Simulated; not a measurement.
Question: WSe2 in space group P6_3/mmc (No. 194; W on 2c, Se on 4f) is relaxed with PBE (plane waves, PAW). What lattice parameters of the conventional cell result?

Answer: a = 3.321 Å, c = 15.227 Å.

Question: Give the free coordinates with the occupied sites.

Answer: In one choice of origin and axes:

```tsv
atom	site	symmetry	x	y	z
W	2c	-6m2	0.3333	0.6667	0.2500
Se	4f	3m.	0.6667	0.3333	0.1398
```

Question: Is it a metal or does it have a gap at this level?

Answer: A gap of 1.47 eV, indirect.

Measured, for comparison: gap (eV) 1.20 [bulk 2H; room temperature; as given in Carlos M. O. Bastos, Rafael Besse, Juarez L. F. Da Silva et al., Physical Review Materials (2019), arXiv:1903.08112] against 1.47 (no spin–orbit coupling); a (Å) 3.282 [room temperature; 300 K; as given in arXiv:1605.07067] against 3.321; c (Å) 12.960 [room temperature; 300 K; as given in arXiv:1605.07067] against 15.227 (so far off that another phase or state, or a fault of the measured value, is possible). The calculation is for a static lattice.

Symmetry was held in the PBE relaxation. The run is not spin-polarised. The volume lies over 15 % above that of the usual cell of this phase: another minimum, or an error of the functional. A crystal of weakly bound layers computed without a dispersion correction: the cell and the soft elastic constants depend strongly on that. Scalar-relativistic: spin–orbit coupling is off unless named, which matters more the heavier the elements.

Potentials: the earlier of the program's two PAW sets.
